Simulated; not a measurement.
# BNH (doublet): one geometry, many settings at distance B1–N2 = 1.098 Å, part 2 of 2

Gaussian basis; the settings change from run to run. Earlier steps stand in the parts before.

### 6 MP2 on ROHF/6-31++G**

The input, in.yaml:

```yaml
crystal:
  periodic: [false, false, false]
  atoms:
    - {symbol: B, position_ang: [0.000000, 0.000000, 1.062880]}
    - {symbol: N, position_ang: [0.000000, 0.000000, -0.035120]}
    - {symbol: H, position_ang: [0.000000, 0.000000, -1.027759]}
basis:
  gaussian: {orbitals: "6-31++G**"}
magnetization: {spin_polarized: false, initial_magnetization: 1}
hamiltonian: {pseudopotentials: {relativity: scalar}}
correlation: {method: mp2, electrons: all}
output: {forces: true}
```

Run with:

```sh
dft run in.yaml --threads 1 --pin off --events-out ev --progress --plain --max-ram 2393MiB
```

The log of the run:

```text
Functional definition: HF
  name "HF"
  cite "Fock, Z. Phys. 61, 126 (1930) doi:10.1007/BF01340294"
  parent pbe
  exchange = exact_x
  correlation = 0
396 factors; integrals over basis functions are off by at most 1.2e-3 eV
mean field evaluation 1: about -2163.1398 eV, gradient 4.2e1 eV
mean field evaluation 2: about -2163.1427 eV, gradient 4.2e1 eV
mean field evaluation 4: about -2167.3457 eV, gradient 2.6e0 eV
mean field evaluation 8: about -2167.3811 eV, gradient 9.7e-5 eV
mean field evaluation 16: about -2163.7696 eV, gradient 4.0e-5 eV
mean field -2167.38112288 eV, -79.6497871621 hartree, gradient 5.4e-7 eV, S^2 0.750000; 3 other end points of the search recorded, 0 dependent functions left out
mean field evaluation 32: about -2167.4277 eV, gradient 1.1e0 eV
reference -2167.38112288 eV, -79.6497871621 hartree; 7, 6 occupied and 37, 38 virtual orbitals, 396 factors
second order -6.14197999 eV of doubles, -0.02685677 eV of singles
the calculation of the forces begins
Total energy: -2173.54995964 eV, -79.8764877317 hartree
Relativity: scalar
Atom 0 at     0.000000     0.000000     1.062880 Å, force     0.000000     0.000000    19.885690 eV/Å
Atom 1 at     0.000000     0.000000    -0.035120 Å, force    -0.000000     0.000000   -19.954574 eV/Å
Atom 2 at     0.000000     0.000000    -1.027759 Å, force     0.000000    -0.000000     0.068884 eV/Å
Dipole moment:     0.000000     0.000000    -0.161807 e Å
```

Wall time 0.48 s (1 thread of Arm Neoverse V2, shared host).

### 7 CCSDT(Q) on ROHF/6-31G

The input, in.yaml:

```yaml
crystal:
  periodic: [false, false, false]
  atoms:
    - {symbol: B, position_ang: [0.000000, 0.000000, 1.062880]}
    - {symbol: N, position_ang: [0.000000, 0.000000, -0.035120]}
    - {symbol: H, position_ang: [0.000000, 0.000000, -1.027759]}
basis:
  gaussian: {orbitals: 6-31G}
magnetization: {spin_polarized: false, initial_magnetization: 1}
correlation: {method: ccsdt_q, electrons: valence}
scf: {omitted_lower_state_checks: [cluster_reference]}
```

The command is unchanged.

The log of the run:

```text
Functional definition: HF
  name "HF"
  cite "Fock, Z. Phys. 61, 126 (1930) doi:10.1007/BF01340294"
  parent pbe
  exchange = exact_x
  correlation = 0
these checks for a lower state are left out or cut short: cluster_reference
449 factors; integrals over basis functions are off by at most 1.1e-7 eV
mean field evaluation 1: about -2162.3086 eV, gradient 3.4e1 eV
mean field evaluation 2: about -2162.3138 eV, gradient 3.4e1 eV
mean field evaluation 4: about -2165.3751 eV, gradient 2.0e0 eV
mean field evaluation 8: about -2165.3975 eV, gradient 2.2e-5 eV
mean field -2165.39745598 eV, -79.5768887481 hartree, gradient 1.7e-6 eV, S^2 0.750000; 0 other end points of the search recorded, 0 dependent functions left out
2 core orbitals not correlated: weight in the atoms' cores, before any rotation towards them, 1.000 or more for the frozen orbitals, at most 0.000 for the correlated occupied ones
reference -2165.39745598 eV, -79.5768887481 hartree; 5, 4 occupied and 13, 14 virtual orbitals, 449 factors
second order -3.89941889 eV of doubles, -0.02751909 eV of singles
cycle   1  -4.00928170 eV  change   -8.1e-2 eV  update   7.6e-2
cycle   2  -4.24937658 eV  change   -2.4e-1 eV  update   3.3e-2
cycle   3  -4.39310191 eV  change   -1.4e-1 eV  update   1.9e-2
cycle   4  -4.38469021 eV  change    8.4e-3 eV  update   6.3e-3
cycle   5  -4.38785672 eV  change   -3.2e-3 eV  update   3.8e-3
cycle   6  -4.39169546 eV  change   -3.8e-3 eV  update   1.8e-3
cycle   7  -4.39271817 eV  change   -1.0e-3 eV  update   8.7e-4
cycle   8  -4.39282657 eV  change   -1.1e-4 eV  update   2.8e-4
cycle   9  -4.39286382 eV  change   -3.7e-5 eV  update   7.8e-5
cycle  10  -4.39287983 eV  change   -1.6e-5 eV  update   2.7e-5
cycle  11  -4.39291586 eV  change   -3.6e-5 eV  update   1.1e-5
cycle  12  -4.39291194 eV  change    3.9e-6 eV  update   3.7e-6
cycle  13  -4.39291727 eV  change   -5.3e-6 eV  update   1.4e-6
cycle  14  -4.39291783 eV  change   -5.6e-7 eV  update   3.7e-7
perturbative correction -0.00946122 eV, -0.0003476936 hartree
Total energy: -2169.79983504 eV, -79.7386731945 hartree
Checks for a lower state left out: cluster_reference
```

Run time: 2.7 s. Hardware: 1 thread of Arm Neoverse V2, shared host.

From the report: correlation -4.4024 eV; T1 0.024; largest double amplitude 0.07.

### 8 CCSD/6-31G

Edit in.yaml of step 7 so:

```diff
@@ -9,3 +9,3 @@
 magnetization: {spin_polarized: false, initial_magnetization: 1}
-correlation: {method: ccsdt_q, electrons: valence}
-scf: {omitted_lower_state_checks: [cluster_reference]}
+hamiltonian: {xc: {name: r2SCAN}}
+correlation: {method: ccsd, electrons: all, diis_vectors: 12}
```

The command is unchanged.

The log of the run:

```text
Functional definition: r2SCAN
  name "r2SCAN"
  cite "Furness, Kaplan, Ning, Perdew & Sun, J. Phys. Chem. Lett. 11, 8208 (2020) doi:10.1021/acs.jpclett.0c02405"
  cite "Furness, Kaplan, Ning, Perdew & Sun, J. Phys. Chem. Lett. 11, 9248 (2020) doi:10.1021/acs.jpclett.0c03077"
  parent r2scan
  parameter k0 = 0.174
  parameter k1 = 0.065
  parameter a1 = 4.9479
  exchange = r2scan_x(k0 = k0, k1 = k1, a1 = a1)
  correlation = r2scan_c
290 factors; integrals over basis functions are off by at most 1.6e-4 eV
mean field evaluation 1: about -2169.4765 eV, gradient 6.0e1 eV
mean field evaluation 2: about -2169.4753 eV, gradient 6.0e1 eV
mean field evaluation 4: about -2175.2422 eV, gradient 2.3e1 eV
mean field evaluation 8: about -2176.8729 eV, gradient 1.2e-1 eV
mean field evaluation 16: about -2170.1704 eV, gradient 2.9e1 eV
mean field -2176.87297962 eV, -79.9986064636 hartree, gradient 7.6e-6 eV, S^2 0.750000; 2 other end points of the search recorded, 0 dependent functions left out
mean field evaluation 32: about -2164.2370 eV, gradient 1.7e1 eV
reference -2165.27588364 eV, -79.5724210470 hartree; 7, 6 occupied and 13, 14 virtual orbitals, 290 factors
second order -4.11455360 eV of doubles, -0.13299237 eV of singles
cycle   1  -4.19628128 eV  change    4.9e-2 eV  update   6.6e-2
cycle   2  -4.36108967 eV  change   -1.6e-1 eV  update   2.5e-2
cycle   3  -4.42929530 eV  change   -6.8e-2 eV  update   1.4e-2
cycle   4  -4.43123089 eV  change   -1.9e-3 eV  update   4.2e-3
cycle   5  -4.43270208 eV  change   -1.5e-3 eV  update   1.9e-3
cycle   6  -4.43326881 eV  change   -5.7e-4 eV  update   8.4e-4
cycle   7  -4.43340864 eV  change   -1.4e-4 eV  update   2.9e-4
cycle   8  -4.43357886 eV  change   -1.7e-4 eV  update   1.2e-4
cycle   9  -4.43357786 eV  change    1.0e-6 eV  update   3.6e-5
cycle  10  -4.43358849 eV  change   -1.1e-5 eV  update   6.4e-6
Total energy: -2169.70947213 eV, -79.7353524190 hartree
```

Run time: 1.2 s. Hardware: 1 thread of Arm Neoverse V2, shared host.

From the report: correlation -4.4336 eV; T1 0.017; largest double amplitude 0.07. The orbitals are Kohn-Sham ones, so correlation energy and T1 don't compare with those on Hartree-Fock orbitals.

### 9 NEVPT4(SD)(9,5)/6-31G

The input, in.yaml:

```yaml
crystal:
  periodic: [false, false, false]
  atoms:
    - {symbol: B, position_ang: [0.000000, 0.000000, 1.062880]}
    - {symbol: N, position_ang: [0.000000, 0.000000, -0.035120]}
    - {symbol: H, position_ang: [0.000000, 0.000000, -1.027759]}
basis:
  gaussian: {orbitals: 6-31G, point_charges: [{charge: 0.50, position_ang: [3.036, 0.889, -0.108]}]}
magnetization: {spin_polarized: false, initial_magnetization: 1}
correlation: {method: fic_nevpt4_sd, electrons: valence, active_space: {window: {electrons: 9, orbitals: 5}}}
scf: {lower_state_search: light}
```

The command is unchanged.

The log of the run:

```text
Functional definition: HF
  name "HF"
  cite "Fock, Z. Phys. 61, 126 (1930) doi:10.1007/BF01340294"
  parent pbe
  exchange = exact_x
  correlation = 0
290 factors; integrals over basis functions are off by at most 1.6e-4 eV
mean field evaluation 1: about -2162.3653 eV, gradient 3.4e1 eV
mean field evaluation 2: about -2162.3704 eV, gradient 3.4e1 eV
mean field evaluation 4: about -2165.4685 eV, gradient 2.0e0 eV
mean field evaluation 8: about -2165.4908 eV, gradient 2.0e-5 eV
mean field -2165.49075627 eV, -79.5803174704 hartree, gradient 2.4e-6 eV, S^2 0.750000; 0 other end points of the search recorded, 0 dependent functions left out
reference -2165.49075627 eV, -79.5803174704 hartree; 7, 6 occupied and 13, 14 virtual orbitals, 290 factors
state -2165.49075627 eV, -79.5803174704 hartree
state -2165.49075627 eV, -79.5803174704 hartree; corrected -2169.58621217 eV, -79.7308226988 hartree
Total energy: -2169.58621217 eV, -79.7308226988 hartree
```

It took 0.18 s on 1 thread of Arm Neoverse V2, shared host.

From the report: 5 determinants; active occupations 2.00, 2.00, 2.00, 2.00, 1.00.

### 10 MP2 on ROHF/6-31G*

The input, in.yaml:

```yaml
crystal:
  periodic: [false, false, false]
  atoms:
    - {symbol: B, position_ang: [0.000000, 0.000000, 1.062880]}
    - {symbol: N, position_ang: [0.000000, 0.000000, -0.035120]}
    - {symbol: H, position_ang: [0.000000, 0.000000, -1.027759]}
basis:
  gaussian: {orbitals: "6-31G*"}
magnetization: {spin_polarized: false, initial_magnetization: 1}
correlation: {method: mp2, electrons: valence}
```

The command is unchanged.

The log of the run:

```text
Functional definition: HF
  name "HF"
  cite "Fock, Z. Phys. 61, 126 (1930) doi:10.1007/BF01340294"
  parent pbe
  exchange = exact_x
  correlation = 0
309 factors; integrals over basis functions are off by at most 7.1e-4 eV
mean field evaluation 1: about -2163.0118 eV, gradient 3.5e1 eV
mean field evaluation 2: about -2163.0145 eV, gradient 3.5e1 eV
mean field evaluation 4: about -2166.1300 eV, gradient 2.3e0 eV
mean field evaluation 8: about -2166.1576 eV, gradient 4.5e-5 eV
mean field -2166.15763273 eV, -79.6048247284 hartree, gradient 1.5e-6 eV, S^2 0.750000; 0 other end points of the search recorded, 0 dependent functions left out
mean field evaluation 16: about -2166.1192 eV, gradient 2.6e0 eV
2 core orbitals not correlated: weight in the atoms' cores, before any rotation towards them, 1.000 or more for the frozen orbitals, at most 0.000 for the correlated occupied ones
reference -2166.15763273 eV, -79.6048247284 hartree; 5, 4 occupied and 25, 26 virtual orbitals, 309 factors
second order -5.68986566 eV of doubles, -0.02731809 eV of singles
Total energy: -2171.87481648 eV, -79.8149273560 hartree
```

It took 0.15 s on 1 thread of Arm Neoverse V2, shared host.

### 11 The runs in one table

Where basis and cores are those of an earlier FCI/6-31G run (-2169.7991 eV), and the state is the same kind, the miss against it is given.

```tsv
level	correlated	functions	energy (eV)	from FCI (meV)	time
MRCISD+Q(relaxed)(3,5)/6-31G (lowest root of an average)	outside noble gas	20	-2169.7859		1.7 s
CISD/pcseg-2	outside noble gas	74	-2174.1551		4.5 s
CASSCF(3,4)/6-31G		20	-2165.9922	3806.9	0.54 s
MRCISD+Q(3,4)/cc-pVDZ	outside noble gas	33	-2172.7384		0.78 s
MP2 on ROHF/6-31++G** (relativity set)	all	44	-2173.5500		0.48 s
CCSDT(Q) on ROHF/6-31G	valence	20	-2169.7998	-0.8	2.7 s
CCSD/6-31G (on r2SCAN orbitals)	all	20	-2169.7095		1.2 s
NEVPT4(SD)(9,5)/6-31G (beside a point charge)	valence	20	-2169.5862		0.18 s
MP2 on ROHF/6-31G*	valence	32	-2171.8748		0.15 s
```

### 12 Outcome

This closing draws on all 2 parts.

| quantity | value |
| --- | --- |
| runs | 9 |
| quickest | MP2 on ROHF/6-31G*, 0.15 s |
| slowest | CISD/pcseg-2, 4.5 s |

In words: Total energies in different bases, with other cores or another treatment of relativity can't be set against each other. CISD/pcseg-2 took 30 times as long as MP2 on ROHF/6-31G*; the jobs differ in more than the method. Hartree-Fock, CASSCF and CASCI lack dynamic correlation by design.
